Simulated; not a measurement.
1T (CdI2-type) ZrS2, enthalpy of formation

Reference value: -1.96 eV/atom (measured, 298 K, no zero-point or thermal correction, our sources range from -1.995 to -1.960; as tabulated in Zhang et al. (2018), doi:10.1038/s41524-018-0065-z).

| level (code) | value (eV/atom) | difference (eV/atom) |
|---|---|---|
| LDA | -1.610 | +0.350 |
| PBE | -1.566 | +0.394 |
| PBE-D3(BJ) | -1.595 | +0.365 |
| PBE-D4 | -1.617 | +0.343 |
| rVV10 | -1.610 | +0.350 |
| r²SCAN-D4 | -1.809 | +0.151 |
| r²SCAN+rVV10 | -1.801 | +0.159 |

Once the reference is moved by up to 0.035 eV/atom (a margin picked here for doubts on the reference and the settings, and for temperature and zero-point motion) and values within 0.010 eV/atom count as equal, the nearest can be r²SCAN-D4 (+0.151 eV/atom) or r²SCAN+rVV10 (+0.159 eV/atom). Farthest off among them: PBE (+0.394 eV/atom). Within 0.3 eV/atom: r²SCAN-D4, r²SCAN+rVV10. All 7 levels lie above the reference.

The measured value isn't corrected to a static lattice, so vibrations enter the comparison.  LDA: LDA has no dispersion term either, though it tends to give short spacings of layers, chains or molecules. PBE: the cell comes from a level without a dispersion term, which matters for the spacing of layers, chains or molecules. Each level is taken at its own relaxed cell. The program's density-functional and Hartree–Fock values are scalar-relativistic unless marked +SOC, with PAW data made under PBE.

Differences are worked out from the printed values.

The program is a code for electronic structure.
